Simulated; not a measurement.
# C2H9N3: single points with varied inputs

How do the results and run time of C2H9N3 respond when the settings are drawn wide?

Computed with an electronic-structure code, Gaussian basis. Level: the settings change from run to run.

### 1 The geometry

An earlier PBE0-D4 in a triple-zeta def2 set relaxation fixed the geometry.

SMILES `CNC(N)N`, 14 atoms, charge 0, spin multiplicity 1.

Atoms are counted from 1 here; the program's logs count them from 0.

Bond lengths: C1–N2 1.445 Å, C1–H6 1.093 Å, C1–H7 1.103 Å, C1–H8 1.091 Å, N2–C3 1.450 Å, N2–H9 1.013 Å, C3–N4 1.441 Å, C3–N5 1.449 Å, C3–H10 1.104 Å, N4–H11 1.012 Å, N4–H12 1.015 Å, N5–H13 1.015 Å, N5–H14 1.012 Å. Angles: N2–C1–H6 110.3°, N2–C1–H7 113.9°, N2–C1–H8 109.5°, H6–C1–H7 107.7°, H6–C1–H8 107.1°, H7–C1–H8 108.1°, C1–N2–C3 114.6°, C1–N2–H9 110.5°, C3–N2–H9 107.7°, N2–C3–N4 105.8°, N2–C3–N5 112.8°, N2–C3–H10 111.8°, N4–C3–N5 113.2°, N4–C3–H10 107.5°, N5–C3–H10 105.7°, C3–N4–H11 109.1°, C3–N4–H12 108.8°, H11–N4–H12 107.5° and more.

Geometry (Å):

```tsv
atom	x (Å)	y (Å)	z (Å)
C1	-0.4935	0.6761	1.5748
N2	-0.2377	-0.4714	0.7348
C3	-0.1084	-0.1691	-0.6772
N4	-0.1281	-1.4414	-1.3544
N5	1.0693	0.6192	-0.9773
H6	0.3836	1.3273	1.6040
H7	-1.3532	1.2852	1.2483
H8	-0.6818	0.3440	2.5970
H9	-0.9765	-1.1565	0.8359
H10	-0.9647	0.4200	-1.0506
H11	0.0458	-1.2947	-2.3408
H12	0.6274	-2.0150	-0.9935
H13	1.8620	0.2578	-0.4558
H14	0.9429	1.5892	-0.7162
```

### 2 RPBE/6-31++G**

Options: charge -1, multiplicity 2, coordinates scaled by 1.25, D4 dispersion.

Contents of in.yaml:

```yaml
crystal:
  periodic: [false, false, false]
  atoms:
    - {symbol: C, position_ang: [-0.616863, 0.845084, 1.968552]}
    - {symbol: N, position_ang: [-0.297139, -0.589199, 0.918455]}
    - {symbol: C, position_ang: [-0.135520, -0.211416, -0.846462]}
    - {symbol: N, position_ang: [-0.160141, -1.801724, -1.692993]}
    - {symbol: N, position_ang: [1.336670, 0.774044, -1.221660]}
    - {symbol: H, position_ang: [0.479526, 1.659065, 2.005044]}
    - {symbol: H, position_ang: [-1.691540, 1.606510, 1.560322]}
    - {symbol: H, position_ang: [-0.852264, 0.430058, 3.246206]}
    - {symbol: H, position_ang: [-1.220639, -1.445647, 1.044876]}
    - {symbol: H, position_ang: [-1.205861, 0.525030, -1.313239]}
    - {symbol: H, position_ang: [0.057233, -1.618373, -2.925999]}
    - {symbol: H, position_ang: [0.784281, -2.518781, -1.241929]}
    - {symbol: H, position_ang: [2.327529, 0.322297, -0.569723]}
    - {symbol: H, position_ang: [1.178604, 1.986553, -0.895201]}
basis:
  gaussian: {orbitals: "6-31++G**"}
total_charge: -1
magnetization: {spin_polarized: true, initial_magnetization: 1}
hamiltonian: {xc: {name: RPBE}, dispersion: d4}
output: {forces: true}
```

Run with:

```sh
dft run in.yaml --threads 4 --pin off --events-out ev --progress --plain --max-ram 10444MiB
```

What it wrote (excerpt; [...] marks lines left out):

```text
Functional definition: RPBE
  name "RPBE"
  cite "Hammer, Hansen & Nørskov, Phys. Rev. B 59, 7413 (1999) doi:10.1103/PhysRevB.59.7413"
  cite "Perdew, Burke & Ernzerhof, Phys. Rev. Lett. 77, 3865 (1996) doi:10.1103/PhysRevLett.77.3865"
[...]
1554 factors; their error is unknown
[...]
mean field -6680.93567809 eV, -245.5198576689 hartree, gradient 5.0e-6 eV, S^2 0.751238; 6 other end points of the search recorded, 0 dependent functions left out
[...]
reference -6680.93574037 eV, -245.5198599576 hartree; 22, 21 occupied and 127, 128 virtual orbitals, 1554 factors
Total energy: -6681.86823691 eV, -245.5541285734 hartree
Atom 0 at    -0.616863     0.845084     1.968552 Å, force    -0.405404     0.777991     0.521880 eV/Å
Atom 1 at    -0.297139    -0.589199     0.918455 Å, force    -1.718403     0.042994    -0.880327 eV/Å
Atom 2 at    -0.135520    -0.211416    -0.846462 Å, force    -0.336934     0.155249     0.357772 eV/Å
Atom 3 at    -0.160141    -1.801724    -1.692993 Å, force     2.606682     0.908974    -0.480953 eV/Å
Atom 4 at     1.336670     0.774044    -1.221660 Å, force     0.130600     0.482595     2.539850 eV/Å
Atom 5 at     0.479526     1.659065     2.005044 Å, force    -3.095769    -2.400009    -0.191063 eV/Å
Atom 6 at    -1.691540     1.606510     1.560322 Å, force     2.838680    -1.940692     1.127094 eV/Å
Atom 7 at    -0.852264     0.430058     3.246206 Å, force     0.629567     1.143940    -3.406188 eV/Å
Atom 8 at    -1.220639    -1.445647     1.044876 Å, force     2.549266     3.071201    -0.659689 eV/Å
Atom 9 at    -1.205861     0.525030    -1.313239 Å, force     2.955260    -1.919396     1.163503 eV/Å
Atom 10 at     0.057233    -1.618373    -2.925999 Å, force    -0.210104    -0.456528     3.708030 eV/Å
Atom 11 at     0.784281    -2.518781    -1.241929 Å, force    -2.709262     2.669811    -1.576931 eV/Å
Atom 12 at     2.327529     0.322297    -0.569723 Å, force    -3.734290     1.631008    -1.724753 eV/Å
Atom 13 at     1.178604     1.986553    -0.895201 Å, force     0.500112    -4.167138    -0.498223 eV/Å
Dipole moment:     0.008489     0.385744     0.106933 e Å
```

Wall time 3.7 s (4 threads of Intel Xeon 6975P-C, shared host); peak memory 0.31 GiB.

Largest force 4.425 eV/Å, ⟨S²⟩ 0.751.

### 3 wB97M-V/x2c-TZVPPall

Options: multiplicity 3.

Contents of in.yaml:

```yaml
crystal:
  periodic: [false, false, false]
  atoms:
    - {symbol: C, position_ang: [-0.493490, 0.676067, 1.574842]}
    - {symbol: N, position_ang: [-0.237711, -0.471360, 0.734764]}
    - {symbol: C, position_ang: [-0.108416, -0.169133, -0.677170]}
    - {symbol: N, position_ang: [-0.128113, -1.441379, -1.354394]}
    - {symbol: N, position_ang: [1.069336, 0.619235, -0.977328]}
    - {symbol: H, position_ang: [0.383621, 1.327252, 1.604035]}
    - {symbol: H, position_ang: [-1.353232, 1.285208, 1.248258]}
    - {symbol: H, position_ang: [-0.681811, 0.344046, 2.596965]}
    - {symbol: H, position_ang: [-0.976511, -1.156518, 0.835901]}
    - {symbol: H, position_ang: [-0.964689, 0.420024, -1.050591]}
    - {symbol: H, position_ang: [0.045786, -1.294698, -2.340799]}
    - {symbol: H, position_ang: [0.627425, -2.015024, -0.993543]}
    - {symbol: H, position_ang: [1.862023, 0.257838, -0.455779]}
    - {symbol: H, position_ang: [0.942883, 1.589243, -0.716161]}
basis:
  gaussian: {orbitals: x2c-TZVPPall}
magnetization: {spin_polarized: true, initial_magnetization: 2}
hamiltonian: {xc: {name: wB97M-V}}
output: {forces: true}
```

Launched as before.

What it wrote:

```text
Functional definition: wB97M-V
  name "wB97M-V"
  cite "Mardirossian & Head-Gordon, J. Chem. Phys. 144, 214110 (2016) doi:10.1063/1.4952647"
  cite "Becke, J. Chem. Phys. 107, 8554 (1997) doi:10.1063/1.475007"
  cite "Vydrov & Van Voorhis, J. Chem. Phys. 133, 244103 (2010) doi:10.1063/1.3521275"
  # Of w^i u^j: cxij and so on, Table III.
  parameter omega = 0.3/bohr
  parameter cx = 0.15
  parameter cx01 = 1.007
  parameter cx10 = 0.259
  parameter css00 = 0.443
  parameter css04 = -1.437
  parameter css10 = -4.535
  parameter css20 = -3.390
  parameter css43 = 4.278
  parameter cos00 = 1.000
  parameter cos10 = 1.358
  parameter cos20 = 2.924
  parameter cos21 = -8.812
  parameter cos60 = -1.390
  parameter cos61 = 9.142
  parameter b = 6.0
  parameter c = 0.01
  gx(w, u) = 1 - cx + cx01*u + cx10*w
  gss(w, u) = css00 + css04*u^4 + css10*w + css20*w^2 + css43*w^4*u^3
  gos(w, u) = cos00 + cos10*w + (cos20 + cos21*u)*w^2 + (cos60 + cos61*u)*w^6
  exchange = spin_sum(e_x_unif_sr(omega)*gx(b97_w, b97_u_x)) + cx*exact_x_sr(omega) + exact_x_lr(omega)
  correlation = spin_sum(e_c_pw_mod_same_spin*gss(b97_w, b97_u_same))
      + integral(e_c_pw_mod_opposite_spin*gos(b97_w_opposite, b97_u_opposite)) + vv10(b, c)
1356 factors; their error is unknown
357 factors; integrals over basis functions are off by at most 8.5e-6 eV
mean field evaluation 1: about -6679.0413 eV, gradient 4.3e1 eV
mean field evaluation 2: about -6680.8689 eV, gradient 3.9e1 eV
mean field evaluation 4: about -6686.6300 eV, gradient 2.3e0 eV
mean field evaluation 8: about -6686.7754 eV, gradient 3.4e-1 eV
mean field evaluation 16: about -6686.7779 eV, gradient 2.3e-2 eV
mean field evaluation 32: about -6686.7780 eV, gradient 9.8e-5 eV
mean field -6686.77795743 eV, -245.7345574748 hartree, gradient 3.4e-5 eV, S^2 2.004406; 6 other end points of the search recorded, 0 dependent functions left out
the calculation of the forces begins
reference -6686.77800606 eV, -245.7345592616 hartree; 22, 20 occupied and 259, 261 virtual orbitals, 1356 factors
Total energy: -6686.77800606 eV, -245.7345592616 hartree
Relativity: scalar
Atom 0 at    -0.493490     0.676067     1.574842 Å, force     1.504949     0.180359     1.421606 eV/Å
Atom 1 at    -0.237711    -0.471360     0.734764 Å, force    -1.264131     4.064526    -1.211664 eV/Å
Atom 2 at    -0.108416    -0.169133    -0.677170 Å, force     2.029269    -0.535748    -1.268632 eV/Å
Atom 3 at    -0.128113    -1.441379    -1.354394 Å, force     0.094874    -0.258970     0.183400 eV/Å
Atom 4 at     1.069336     0.619235    -0.977328 Å, force     0.149037    -0.073488    -0.033302 eV/Å
Atom 5 at     0.383621     1.327252     1.604035 Å, force     0.018204     0.055404    -0.231148 eV/Å
Atom 6 at    -1.353232     1.285208     1.248258 Å, force    -0.076621    -0.567231    -0.461688 eV/Å
Atom 7 at    -0.681811     0.344046     2.596965 Å, force    -0.283845    -0.389680     0.064157 eV/Å
Atom 8 at    -0.976511    -1.156518     0.835901 Å, force    -1.798785    -2.638304     1.064266 eV/Å
Atom 9 at    -0.964689     0.420024    -1.050591 Å, force    -0.230190    -0.184008     0.844834 eV/Å
Atom 10 at     0.045786    -1.294698    -2.340799 Å, force    -0.021336     0.068761    -0.037688 eV/Å
Atom 11 at     0.627425    -2.015024    -0.993543 Å, force    -0.084914    -0.066453    -0.181862 eV/Å
Atom 12 at     1.862023     0.257838    -0.455779 Å, force     0.002779     0.132566    -0.168455 eV/Å
Atom 13 at     0.942883     1.589243    -0.716161 Å, force    -0.039290     0.212265     0.016176 eV/Å
Dipole moment:     0.573595     0.374906    -0.015013 e Å
```

Wall time 28 s (4 threads of Intel Xeon 6975P-C, shared host); peak memory 1.3 GiB.

Largest force 4.426 eV/Å, dipole 3.29 D, ⟨S²⟩ 2.004.

### 4 RPA/x2c-TZVPPall

Set apart from the defaults: charge +1, multiplicity 2, correlated electrons set to outside_noble_gas.

in.yaml, as its differences from that of step 3:

```diff
@@ -19,4 +19,5 @@
   gaussian: {orbitals: x2c-TZVPPall}
-magnetization: {spin_polarized: true, initial_magnetization: 2}
-hamiltonian: {xc: {name: wB97M-V}}
-output: {forces: true}
+total_charge: 1
+magnetization: {spin_polarized: true, initial_magnetization: 1}
+hamiltonian: {xc: {name: HF}}
+correlation: {method: rpa, electrons: outside_noble_gas}
```

Same command.

What it wrote:

```text
Functional definition: HF
  name "HF"
  cite "Fock, Z. Phys. 61, 126 (1930) doi:10.1007/BF01340294"
  parent pbe
  exchange = exact_x
  correlation = 0
1657 factors; integrals over basis functions are off by at most 1.1e-3 eV
mean field evaluation 1: about -6638.2688 eV, gradient 4.0e1 eV
mean field evaluation 2: about -6638.2725 eV, gradient 4.0e1 eV
mean field evaluation 4: about -6645.7668 eV, gradient 4.2e0 eV
mean field evaluation 8: about -6646.0678 eV, gradient 3.0e-1 eV
mean field evaluation 16: about -6645.4500 eV, gradient 2.2e0 eV
mean field evaluation 32: about -6645.3684 eV, gradient 4.3e0 eV
mean field -6646.06948092 eV, -244.2385485560 hartree, gradient 2.1e-6 eV, S^2 0.762602; 4 other end points of the search recorded, 0 dependent functions left out
5 core orbitals not correlated: weight in the atoms' cores, before any rotation towards them, 1.000 or more for the frozen orbitals, at most 0.000 for the correlated occupied ones
reference -6646.06948092 eV, -244.2385485560 hartree; 16, 15 occupied and 260, 261 virtual orbitals, 1657 factors
Total energy: -6677.16484942 eV, -245.3812822714 hartree
Relativity: scalar
```

Wall time 17 s (4 threads of Intel Xeon 6975P-C, shared host); peak memory 0.91 GiB.

⟨S²⟩ 0.763.

### 5 PBE/6-31++G**

in.yaml, as its differences from that of step 4:

```diff
@@ -18,6 +18,4 @@
 basis:
-  gaussian: {orbitals: x2c-TZVPPall}
-total_charge: 1
-magnetization: {spin_polarized: true, initial_magnetization: 1}
-hamiltonian: {xc: {name: HF}}
-correlation: {method: rpa, electrons: outside_noble_gas}
+  gaussian: {orbitals: "6-31++G**"}
+hamiltonian: {xc: {name: PBE}}
+output: {forces: true}
```

The command is unchanged.

What it wrote (excerpt; [...] marks lines left out):

```text
Functional definition: PBE
  name "PBE"
  cite "Perdew, Burke & Ernzerhof, Phys. Rev. Lett. 77, 3865 (1996) doi:10.1103/PhysRevLett.77.3865"
  parent pbe
[...]
1554 factors; their error is unknown
[...]
mean field -6682.76959058 eV, -245.5872527100 hartree, gradient 1.7e-5 eV, S^2 0.000000; 0 other end points of the search recorded, 0 dependent functions left out
[...]
reference -6682.76968142 eV, -245.5872560481 hartree; 21, 21 occupied and 128, 128 virtual orbitals, 1554 factors
Total energy: -6682.76968142 eV, -245.5872560481 hartree
Atom 0 at    -0.493490     0.676067     1.574842 Å, force    -0.039930     0.097692     0.138311 eV/Å
Atom 1 at    -0.237711    -0.471360     0.734764 Å, force     0.353540    -0.163571     0.207669 eV/Å
Atom 2 at    -0.108416    -0.169133    -0.677170 Å, force    -0.054578     0.030163    -0.084147 eV/Å
[...]
Atom 4 at     1.069336     0.619235    -0.977328 Å, force     0.094655     0.056873    -0.470764 eV/Å
Atom 5 at     0.383621     1.327252     1.604035 Å, force     0.280341     0.218824     0.029866 eV/Å
Atom 6 at    -1.353232     1.285208     1.248258 Å, force    -0.294819     0.223938    -0.092162 eV/Å
Atom 7 at    -0.681811     0.344046     2.596965 Å, force    -0.052713    -0.093650     0.327282 eV/Å
Atom 8 at    -0.976511    -1.156518     0.835901 Å, force    -0.378511    -0.378337     0.066013 eV/Å
Atom 9 at    -0.964689     0.420024    -1.050591 Å, force    -0.293473     0.212757    -0.149086 eV/Å
Atom 10 at     0.045786    -1.294698    -2.340799 Å, force     0.054747     0.056929    -0.497769 eV/Å
Atom 11 at     0.627425    -2.015024    -0.993543 Å, force     0.364556    -0.320405     0.176653 eV/Å
Atom 12 at     1.862023     0.257838    -0.455779 Å, force     0.428834    -0.197465     0.240662 eV/Å
Atom 13 at     0.942883     1.589243    -0.716161 Å, force    -0.034310     0.535451     0.087819 eV/Å
Dipole moment:     0.016505     0.190519     0.203737 e Å
```

It took 1.4 s on 4 threads of Intel Xeon 6975P-C, shared host.

Largest force 0.544 eV/Å, dipole 1.34 D.

### 6 B2GP-PLYP/pcseg-2

Options: a grid of angular degree 11, relativity set to scalar.

in.yaml, as its differences from that of step 5:

```diff
@@ -18,4 +18,3 @@
 basis:
-  gaussian: {orbitals: "6-31++G**"}
-hamiltonian: {xc: {name: PBE}}
-output: {forces: true}
+  gaussian: {orbitals: pcseg-2, final_grid: {core_spheres: 5, valence_spheres: 4, degree: 11}}
+hamiltonian: {xc: {name: B2GP-PLYP}, pseudopotentials: {relativity: scalar}}
```

Same command.

What it wrote (excerpt; [...] marks lines left out):

```text
Functional definition: B2GP-PLYP
  name "B2GP-PLYP"
  cite "Karton, Tarnopolsky, Lamère, Schatz & Martin, J. Phys. Chem. A 112, 12868 (2008) doi:10.1021/jp801805p"
  cite "Becke, Phys. Rev. A 38, 3098 (1988) doi:10.1103/PhysRevA.38.3098"
  cite "Lee, Yang & Parr, Phys. Rev. B 37, 785 (1988) doi:10.1103/PhysRevB.37.785"
[...]
1614 factors; integrals over basis functions are off by at most 9.8e-4 eV
[...]
mean field -6678.30008698 eV, -245.4230014821 hartree, gradient 4.7e-6 eV, S^2 0.000000; 0 other end points of the search recorded, 0 dependent functions left out
5 core orbitals not correlated: weight in the atoms' cores, before any rotation towards them, 1.000 or more for the frozen orbitals, at most 0.000 for the correlated occupied ones
reference -6678.30020497 eV, -245.4230058181 hartree; 16, 16 occupied and 255, 255 virtual orbitals, 1614 factors
second order -30.73269425 eV of doubles, -0.00000000 eV of singles
Total energy: -6689.36397490 eV, -245.8295918638 hartree
Relativity: scalar
```

Run time: 4.3 s. Hardware: 4 threads of Intel Xeon 6975P-C, shared host; peak memory 0.79 GiB.

### 7 SPW92/cc-pVTZ-DK

Set apart from the defaults: charge -1, multiplicity 2, the search for lower states set to full.

in.yaml, as its differences from that of step 6:

```diff
@@ -18,3 +18,7 @@
 basis:
-  gaussian: {orbitals: pcseg-2, final_grid: {core_spheres: 5, valence_spheres: 4, degree: 11}}
-hamiltonian: {xc: {name: B2GP-PLYP}, pseudopotentials: {relativity: scalar}}
+  gaussian: {orbitals: cc-pVTZ-DK}
+total_charge: -1
+magnetization: {spin_polarized: true, initial_magnetization: 1}
+hamiltonian: {xc: {name: SPW92}}
+scf: {lower_state_search: full}
+output: {forces: true}
```

The command is unchanged.

What it wrote (excerpt; [...] marks lines left out):

```text
Functional definition: SPW92
  name "SPW92"
  cite "Dirac, Proc. Camb. Phil. Soc. 26, 376 (1930) doi:10.1017/S0305004100016108"
  cite "Slater, Phys. Rev. 81, 385 (1951) doi:10.1103/PhysRev.81.385"
  cite "Perdew & Wang, Phys. Rev. B 45, 13244 (1992) doi:10.1103/PhysRevB.45.13244"
[...]
1404 factors; their error is unknown
[...]
mean field -6636.96920974 eV, -243.9041197586 hartree, gradient 2.2e-5 eV, S^2 0.750466; 7 other end points of the search recorded, 0 dependent functions left out
[...]
reference -6636.96925266 eV, -243.9041213358 hartree; 22, 21 occupied and 254, 255 virtual orbitals, 1404 factors
Total energy: -6636.96925266 eV, -243.9041213358 hartree
Relativity: scalar
Atom 0 at    -0.493490     0.676067     1.574842 Å, force     0.020757    -0.510200    -0.582967 eV/Å
Atom 1 at    -0.237711    -0.471360     0.734764 Å, force     0.565459     0.631338    -0.214806 eV/Å
[...]
Atom 4 at     1.069336     0.619235    -0.977328 Å, force    -0.494471    -1.056805    -0.925294 eV/Å
Atom 5 at     0.383621     1.327252     1.604035 Å, force     0.483999     0.474345    -0.073290 eV/Å
Atom 6 at    -1.353232     1.285208     1.248258 Å, force    -0.279909     0.288192    -0.089289 eV/Å
Atom 7 at    -0.681811     0.344046     2.596965 Å, force    -0.210583    -0.342271     0.686051 eV/Å
Atom 8 at    -0.976511    -1.156518     0.835901 Å, force    -0.709238    -0.510828     0.129123 eV/Å
Atom 9 at    -0.964689     0.420024    -1.050591 Å, force    -0.219987     0.180028    -0.098960 eV/Å
Atom 10 at     0.045786    -1.294698    -2.340799 Å, force     0.175699     0.204817    -0.689101 eV/Å
Atom 11 at     0.627425    -2.015024    -0.993543 Å, force     0.472921    -0.192962     0.229018 eV/Å
Atom 12 at     1.862023     0.257838    -0.455779 Å, force     0.404715    -0.206995     0.408995 eV/Å
Atom 13 at     0.942883     1.589243    -0.716161 Å, force    -0.203357     1.248483     0.393855 eV/Å
Dipole moment:     0.094261    -0.308507    -0.160085 e Å
```

Wall time 7 s (4 threads of Intel Xeon 6975P-C, shared host); peak memory 0.63 GiB.

Largest force 1.489 eV/Å, ⟨S²⟩ 0.750.

### 8 B3LYP5/def2-mTZVP

This run has high accuracy, the search for lower states set to full.

in.yaml, as its differences from that of step 7:

```diff
@@ -18,7 +18,5 @@
 basis:
-  gaussian: {orbitals: cc-pVTZ-DK}
-total_charge: -1
-magnetization: {spin_polarized: true, initial_magnetization: 1}
-hamiltonian: {xc: {name: SPW92}}
+  gaussian: {orbitals: def2-mTZVP}
+hamiltonian: {xc: {name: B3LYP5}}
+accuracy: high
 scf: {lower_state_search: full}
-output: {forces: true}
```

The command is unchanged.

What it wrote (excerpt; [...] marks lines left out):

```text
Functional definition: B3LYP5
  name "B3LYP5"
  cite "Stephens, Devlin, Chabalowski & Frisch, J. Phys. Chem. 98, 11623 (1994) doi:10.1021/j100096a001"
  cite "Becke, Phys. Rev. A 38, 3098 (1988) doi:10.1103/PhysRevA.38.3098"
  cite "Lee, Yang & Parr, Phys. Rev. B 37, 785 (1988) doi:10.1103/PhysRevB.37.785"
  cite "Vosko, Wilk & Nusair, Can. J. Phys. 58, 1200 (1980) doi:10.1139/p80-159"
[...]
2640 factors; integrals over basis functions are off by at most 6.1e-9 eV
[...]
mean field -6688.45302833 eV, -245.7961151950 hartree, gradient 9.0e-8 eV, S^2 0.000000; 0 other end points of the search recorded, 0 dependent functions left out
reference -6688.45307444 eV, -245.7961168894 hartree; 21, 21 occupied and 101, 101 virtual orbitals, 2640 factors
Total energy: -6688.45307444 eV, -245.7961168894 hartree
```

Run time: 2.5 s. Hardware: 4 threads of Intel Xeon 6975P-C, shared host; peak memory 0.56 GiB.

(Continued in part 2 of 2.)
